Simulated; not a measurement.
# C2H4FN: a spread of methods and bases, part 2 of 2

Gaussian basis; the settings change from run to run. The steps go on from the part before.

**7. B2GP-PLYP/cc-pVDZ**

Set apart from the defaults: charge +1, multiplicity 2, coordinates scaled by 1.25, a grid of angular degree 11, finite nuclei.

The input, in.yaml:

```yaml
crystal:
  periodic: [false, false, false]
  atoms:
    - {symbol: C, position_ang: [-0.075927, 1.247807, -0.341948]}
    - {symbol: N, position_ang: [0.692521, -0.021227, 0.683280]}
    - {symbol: C, position_ang: [0.291906, -1.511632, 0.560628]}
    - {symbol: F, position_ang: [-0.865262, -2.125171, -0.501642]}
    - {symbol: H, position_ang: [-0.998173, 0.776098, -1.232360]}
    - {symbol: H, position_ang: [-0.672479, 2.162524, 0.477932]}
    - {symbol: H, position_ang: [0.907292, 1.908139, -1.021142]}
    - {symbol: H, position_ang: [0.835375, -2.508037, 1.305377]}
basis:
  gaussian: {orbitals: cc-pVDZ, final_grid: {core_spheres: 5, valence_spheres: 4, degree: 11}, nuclear_model: gaussian}
total_charge: 1
magnetization: {spin_polarized: true, initial_magnetization: 1}
hamiltonian: {xc: {name: B2GP-PLYP}}
output: {forces: true}
```

On the command line:

```sh
dft run in.yaml --threads 2 --pin off --events-out ev --progress --plain --max-ram 4352MiB
```

Output:

```text
Functional definition: B2GP-PLYP
  name "B2GP-PLYP"
  cite "Karton, Tarnopolsky, Lamère, Schatz & Martin, J. Phys. Chem. A 112, 12868 (2008) doi:10.1021/jp801805p"
  cite "Becke, Phys. Rev. A 38, 3098 (1988) doi:10.1103/PhysRevA.38.3098"
  cite "Lee, Yang & Parr, Phys. Rev. B 37, 785 (1988) doi:10.1103/PhysRevB.37.785"
  parameter a = 0.65
  parameter c = 0.36
  exchange = (1 - a)*b88_x + a*exact_x
  correlation = (1 - c)*lyp_c + c*(mp2_os + mp2_ss)
710 factors; integrals over basis functions are off by at most 1.0e-3 eV
mean field evaluation 1: about -6305.0459 eV, gradient 4.1e1 eV
mean field evaluation 2: about -6305.1354 eV, gradient 4.1e1 eV
mean field evaluation 4: about -6311.8442 eV, gradient 1.1e1 eV
mean field evaluation 8: about -6312.7850 eV, gradient 1.0e0 eV
mean field evaluation 16: about -6312.8356 eV, gradient 5.7e-2 eV
mean field evaluation 32: about -6312.8360 eV, gradient 1.4e-4 eV
mean field evaluation 64: about -6312.7577 eV, gradient 2.2e0 eV
mean field -6312.83603014 eV, -231.9924451136 hartree, gradient 1.5e-7 eV, S^2 0.760519; 5 other end points of the search recorded, 0 dependent functions left out
4 core orbitals not correlated: weight in the atoms' cores, before any rotation towards them, 1.000 or more for the frozen orbitals, at most 0.000 for the correlated occupied ones
reference -6312.83611508 eV, -231.9924482351 hartree; 12, 11 occupied and 60, 61 virtual orbitals, 710 factors
second order -20.50254743 eV of doubles, -0.00000000 eV of singles
the calculation of the forces begins
Total energy: -6320.21703215 eV, -232.2636919347 hartree
Atom 0 at    -0.075927     1.247807    -0.341948 Å, force    -1.057794     1.126984    -1.376812 eV/Å
Atom 1 at     0.692521    -0.021227     0.683280 Å, force    -2.981126    -2.672409    -2.386457 eV/Å
Atom 2 at     0.291906    -1.511632     0.560628 Å, force    -1.263521     0.336899    -1.454473 eV/Å
Atom 3 at    -0.865262    -2.125171    -0.501642 Å, force     4.539502     2.669146     4.166609 eV/Å
Atom 4 at    -0.998173     0.776098    -1.232360 Å, force     3.227346     1.154765     3.200351 eV/Å
Atom 5 at    -0.672479     2.162524     0.477932 Å, force     2.165966    -3.323404    -2.192153 eV/Å
Atom 6 at     0.907292     1.908139    -1.021142 Å, force    -2.822141    -2.522334     2.515191 eV/Å
Atom 7 at     0.835375    -2.508037     1.305377 Å, force    -1.808232     3.230353    -2.472257 eV/Å
Dipole moment:     0.346420     0.273546     0.301469 e Å
```

Wall time 7 s (2 threads of Arm Neoverse V1, shared host).

Largest force 6.715 eV/Å, ⟨S²⟩ 0.761.

**8. CAM-B3LYP/aug-cc-pVDZ**

Options: multiplicity 3, density fitting with def2-universal-jkfit.

The input, in.yaml:

```yaml
crystal:
  periodic: [false, false, false]
  atoms:
    - {symbol: C, position_ang: [-0.060742, 0.998246, -0.273558]}
    - {symbol: N, position_ang: [0.554016, -0.016982, 0.546624]}
    - {symbol: C, position_ang: [0.233525, -1.209306, 0.448503]}
    - {symbol: F, position_ang: [-0.692210, -1.700137, -0.401314]}
    - {symbol: H, position_ang: [-0.798538, 0.620878, -0.985888]}
    - {symbol: H, position_ang: [-0.537983, 1.730019, 0.382346]}
    - {symbol: H, position_ang: [0.725834, 1.526511, -0.816913]}
    - {symbol: H, position_ang: [0.668300, -2.006429, 1.044301]}
basis:
  gaussian: {orbitals: aug-cc-pVDZ, fitting: {mean_field: def2-universal-jkfit}}
magnetization: {spin_polarized: true, initial_magnetization: 2}
hamiltonian: {xc: {name: CAM-B3LYP}}
output: {forces: true}
```

Same command.

Output:

```text
Functional definition: CAM-B3LYP
  name "CAM-B3LYP"
  cite "Yanai, Tew & Handy, Chem. Phys. Lett. 393, 51 (2004) doi:10.1016/j.cplett.2004.06.011"
  cite "Iikura, Tsuneda, Yanai & Hirao, J. Chem. Phys. 115, 3540 (2001) doi:10.1063/1.1383587"
  cite "Becke, Phys. Rev. A 38, 3098 (1988) doi:10.1103/PhysRevA.38.3098"
  cite "Lee, Yang & Parr, Phys. Rev. B 37, 785 (1988) doi:10.1103/PhysRevB.37.785"
  cite "Vosko, Wilk & Nusair, Can. J. Phys. 58, 1200 (1980) doi:10.1139/p80-159"
  parameter alpha = 0.19
  parameter beta = 0.46
  parameter omega = 0.33/bohr
  parameter ac = 0.81
  # Exact exchange under (alpha + beta erf(omega r))/r, Becke's under what is left of 1/r.
  exchange = (1 - alpha - beta)*b88_x + beta*b88_x_sr(omega) + alpha*exact_x + beta*exact_x_lr(omega)
  correlation = (1 - ac)*vwn5_c + ac*lyp_c
376 factors; integrals over basis functions are off by at most 2.3e-1 eV
376 factors; integrals over basis functions are off by at most 2.7e-4 eV
mean field evaluation 1: about -6333.8311 eV, gradient 3.0e1 eV
mean field evaluation 2: about -6334.4763 eV, gradient 2.9e1 eV
mean field evaluation 4: about -6338.3618 eV, gradient 2.8e0 eV
mean field evaluation 8: about -6338.4028 eV, gradient 1.2e-1 eV
mean field evaluation 16: about -6338.4030 eV, gradient 2.3e-3 eV
mean field evaluation 32: about -6338.3738 eV, gradient 1.1e-1 eV
mean field -6338.40729018 eV, -232.9321715874 hartree, gradient 4.2e-6 eV, S^2 2.007431; 2 other end points of the search recorded, 0 dependent functions left out
the calculation of the forces begins
reference -6338.40743853 eV, -232.9321770391 hartree; 17, 15 occupied and 111, 113 virtual orbitals, 376 factors
Total energy: -6338.40743853 eV, -232.9321770391 hartree
Atom 0 at    -0.060742     0.998246    -0.273558 Å, force     0.741630    -0.463843     0.558707 eV/Å
Atom 1 at     0.554016    -0.016982     0.546624 Å, force     1.166509    12.489609     0.145379 eV/Å
Atom 2 at     0.233525    -1.209306     0.448503 Å, force    -1.372803   -12.727747     0.538904 eV/Å
Atom 3 at    -0.692210    -1.700137    -0.401314 Å, force    -1.035605     0.404544    -0.607802 eV/Å
Atom 4 at    -0.798538     0.620878    -0.985888 Å, force     0.082565    -0.276026    -0.194026 eV/Å
Atom 5 at    -0.537983     1.730019     0.382346 Å, force    -0.035308     0.297102     0.173334 eV/Å
Atom 6 at     0.725834     1.526511    -0.816913 Å, force     0.208201     0.304460    -0.327874 eV/Å
Atom 7 at     0.668300    -2.006429     1.044301 Å, force     0.244812    -0.028099    -0.286621 eV/Å
Dipole moment:     0.029164     0.321942    -0.124632 e Å
```

Wall time 16 s (2 threads of Arm Neoverse V1, shared host).

Largest force 12.813 eV/Å, dipole 1.66 D, ⟨S²⟩ 2.007.

**9. BLYP/def2-TZVPP**

This run has density fitting with cc-pVTZ-jkfit.

in.yaml: that of step 8 with these lines changed.

```diff
@@ -12,5 +12,4 @@
 basis:
-  gaussian: {orbitals: aug-cc-pVDZ, fitting: {mean_field: def2-universal-jkfit}}
-magnetization: {spin_polarized: true, initial_magnetization: 2}
-hamiltonian: {xc: {name: CAM-B3LYP}}
+  gaussian: {orbitals: def2-TZVPP, fitting: {mean_field: cc-pVTZ-jkfit}}
+hamiltonian: {xc: {name: BLYP}}
 output: {forces: true}
```

Launched as before.

Output:

```text
Functional definition: BLYP
  name "BLYP"
  cite "Becke, Phys. Rev. A 38, 3098 (1988) doi:10.1103/PhysRevA.38.3098"
  cite "Lee, Yang & Parr, Phys. Rev. B 37, 785 (1988) doi:10.1103/PhysRevB.37.785"
  parameter beta = 0.0042
  parameter a = 0.04918
  parameter b = 0.132
  parameter c = 0.2533
  parameter d = 0.349
  exchange = b88_x(beta = beta)
  correlation = lyp_c(a = a, b = b, c = c, d = d)
436 factors; integrals over basis functions are off by at most 8.2e-1 eV
mean field evaluation 1: about -6336.0003 eV, gradient 7.0e1 eV
mean field evaluation 2: about -6300.9181 eV, gradient 1.3e2 eV
mean field evaluation 4: about -6346.3415 eV, gradient 1.2e1 eV
mean field evaluation 8: about -6346.5913 eV, gradient 1.3e-1 eV
mean field evaluation 16: about -6346.5931 eV, gradient 3.4e-5 eV
mean field -6346.59313292 eV, -233.2329957595 hartree, gradient 3.4e-5 eV, S^2 0.000000; 0 other end points of the search recorded, 0 dependent functions left out
the calculation of the forces begins
reference -6346.59343323 eV, -233.2330067956 hartree; 16, 16 occupied and 164, 164 virtual orbitals, 436 factors
Total energy: -6346.59343323 eV, -233.2330067956 hartree
Atom 0 at    -0.060742     0.998246    -0.273558 Å, force    -0.140867     0.355736    -0.214135 eV/Å
Atom 1 at     0.554016    -0.016982     0.546624 Å, force     0.494666     0.560377     0.401051 eV/Å
Atom 2 at     0.233525    -1.209306     0.448503 Å, force     0.540642    -0.471565     0.638249 eV/Å
Atom 3 at    -0.692210    -1.700137    -0.401314 Å, force    -0.862947    -0.546278    -0.774747 eV/Å
Atom 4 at    -0.798538     0.620878    -0.985888 Å, force    -0.122732    -0.014661    -0.126380 eV/Å
Atom 5 at    -0.537983     1.730019     0.382346 Å, force    -0.080895     0.142870     0.081214 eV/Å
Atom 6 at     0.725834     1.526511    -0.816913 Å, force     0.106902     0.111965    -0.098382 eV/Å
Atom 7 at     0.668300    -2.006429     1.044301 Å, force     0.065232    -0.138444     0.093128 eV/Å
Dipole moment:    -0.037740     0.029689    -0.042717 e Å
```

Wall time 1.8 s (2 threads of Arm Neoverse V1, shared host).

Largest force 1.282 eV/Å, dipole 0.31 D.

**10. HF/aug-cc-pVTZ**

Options: the search for lower states set to full.

in.yaml: that of step 9 with these lines changed.

```diff
@@ -12,4 +12,4 @@
 basis:
-  gaussian: {orbitals: def2-TZVPP, fitting: {mean_field: cc-pVTZ-jkfit}}
-hamiltonian: {xc: {name: BLYP}}
-output: {forces: true}
+  gaussian: {orbitals: aug-cc-pVTZ}
+hamiltonian: {xc: {name: HF}}
+scf: {lower_state_search: full}
```

Same command.

Output:

```text
Functional definition: HF
  name "HF"
  cite "Fock, Z. Phys. 61, 126 (1930) doi:10.1007/BF01340294"
  parent pbe
  exchange = exact_x
  correlation = 0
1238 factors; their error is unknown
mean field evaluation 1: about -6310.3967 eV, gradient 3.7e1 eV
mean field evaluation 2: about -6312.5188 eV, gradient 2.2e1 eV
mean field evaluation 4: about -6313.4818 eV, gradient 1.5e0 eV
mean field evaluation 8: about -6313.4902 eV, gradient 8.2e-2 eV
mean field -6313.52993979 eV, -232.0179458231 hartree, gradient 2.5e-5 eV, S^2 0.000000; 0 other end points of the search recorded, 0 dependent functions left out
reference -6313.52993979 eV, -232.0179458231 hartree; 16, 16 occupied and 260, 260 virtual orbitals, 1238 factors
Total energy: -6313.52993979 eV, -232.0179458231 hartree
```

It took 2 s on 2 threads of Arm Neoverse V1, shared host; peak memory 0.45 GiB.

**11. The runs in one table**

| level | charge | multiplicity | geometry | functions | energy (eV) | time |
| --- | --- | --- | --- | --- | --- | --- |
| BHLYP/pcseg-2 | 0 | 1 | shaken | 176 | -6344.606 | 2.9 s |
| wB97/aug-cc-pVDZ | 0 | 1 | relaxed | 128 | -6345.159 | 4.7 s |
| PBEsol/6-31G* | 1 | 2 | shaken | 68 | -6299.081 | 1.4 s |
| B3LYP/def2-mTZVPP | 1 | 2 | shaken | 106 | -6334.869 | 2.3 s |
| B2PLYP/6-31++G** | 0 | 1 | relaxed | 100 | -6339.947 | 5 s |
| B2GP-PLYP/cc-pVDZ | 1 | 2 | scaled | 76 | -6320.217 | 7 s |
| CAM-B3LYP/aug-cc-pVDZ | 0 | 3 | relaxed | 128 | -6338.407 | 16 s |
| BLYP/def2-TZVPP | 0 | 1 | relaxed | 180 | -6346.593 | 1.8 s |
| HF/aug-cc-pVTZ | 0 | 1 | relaxed | 276 | -6313.530 | 2 s |

**12. What came out**

The summary covers parts 1 to 2.

| quantity | value |
| --- | --- |
| runs | 9 |
| quickest | PBEsol/6-31G*, 1.4 s |
| slowest | CAM-B3LYP/aug-cc-pVDZ, 16 s |
| spread of total energies, same state and geometry | 33.1 eV |
| dipole, same state and geometry | 0.31 to 0.32 D |

What this shows: CAM-B3LYP/aug-cc-pVDZ took 11 times as long as PBEsol/6-31G*. The jobs differ in tasks and options as well as level. The totals spread over 33 eV; they can't be compared across methods or bases. At the PBE0-D4/def2-TZVP geometry and in the same state, runs without warnings or point charges leave forces up to 1.28 eV/Å (BLYP/def2-TZVPP), against 2.7 eV/Å where the atoms were moved.
